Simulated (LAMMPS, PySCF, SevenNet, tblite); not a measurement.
## Bulk modulus B0 of rock-salt LiF: levels of theory against measurement

Reference value: 76.3 GPa (measured, 0 K value with the zero-point phonon effect removed; as tabulated in Mejia-Rodriguez and Trickey (2018), arXiv:1807.09216).

Problem. What do ionic model joung2008, GFN1-xTB, SevenNet-l3i5, PBE, PBE0, MP2, CCSD(T) give, and how far is each from the reference?

Solution. 
| level (code) | value (GPa) | cell (Å³/atom) | error (%) |
|---|---|---|---|
| ionic model joung2008 (rigid ions, set for SPC/E water, LAMMPS) | 126 | 9.84 | +65 |
| GFN1-xTB (tblite) | 43.9 | 8.91 | -42 |
| SevenNet-l3i5 | 59.3 | 8.52 | -22 |
| PBE (PySCF) | 66.4 ± 2 | 8.40 | -13.0 |
| PBE0 (PySCF) | 73.9 ± 2 | 8.05 | -3.1 |
| MP2 (PySCF) | 67.7 ± 3 | 8.20 | -11.3 |
| CCSD(T) (PySCF) | 71.7 ± 3 | 8.08 | -6.0 |

Leaving aside ionic model joung2008 (such potentials are often fitted to it): Of the ranked levels PBE0 (-3.1 %) comes nearest by its central value, but its bar overlaps that of CCSD(T) (-6.0 %), so the order of these two is not settled. Among them GFN1-xTB (-42 %) misses by most. Within 15 %: PBE, PBE0, MP2, CCSD(T). All 6 levels lie below the reference.

A ± on a computed value is a rough bar: the spread of its extrapolation, a floor set from checks against published values, or a statistical error. GFN1-xTB: the method was fitted mainly to molecules. GFN1-xTB: the run uses a supercell at the zone centre in place of a k mesh. Each level is taken at its own relaxed cell.

Empirical potentials (ionic model joung2008) are fitted to chosen data: where that held the value shown, agreement is built in, and what lay outside the fit can be far off. Machine-learned potentials (SevenNet-l3i5) are trained on DFT data: a solid inside that data is no test of them.

Differences are worked out from the printed values.
